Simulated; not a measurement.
With DFT-HSE06 with PAW potentials, BaTe in the rock salt structure (Fm-3m) relaxes to a = 7.045 Å. Ba has 6 nearest neighbours from 3.52 Å (octahedral); Te has 6 nearest neighbours from 3.52 Å (octahedral).

The Kohn–Sham gap is 2.33 eV (indirect). The valence maximum lies at Γ and the conduction minimum at X (3 equivalent valleys). Gap from HSE06 with spin–orbit coupling: 2.04 eV (at the special points and the edges found without it).

An equation-of-state fit gives a bulk modulus of 30.2 GPa. Bader charges are Ba +1.42, Te -1.42 e.

Measured, for comparison: gap (eV) 3.08 [optical gap; below room temperature; 113 K; as given in M J Lucero, T M Henderson, G E Scuseria, Journal of Physics Condensed Matter (2012), arXiv:1111.4515] against 2.33 (2.04 with spin–orbit coupling); a (Å) 7.007 [room temperature; as given in M J Lucero, T M Henderson, G E Scuseria, Journal of Physics Condensed Matter (2012), arXiv:1111.4515] against 7.045. The calculation is for a static lattice. The measured optical gap marks strong, direct absorption, while 2.33 eV is the indirect gap; the smallest direct gap calculated is 2.74 eV, at X (without spin–orbit coupling), and is the closer counterpart.

Symmetry was held in the HSE06 relaxation. The hybrid was solved on a coarse mesh, the path and, where they were found, the r²SCAN edge points; its band edges are the extreme levels among these. Spin–orbit coupling is left out wherever it is not named.

Potentials: the later of the program's two PAW sets.
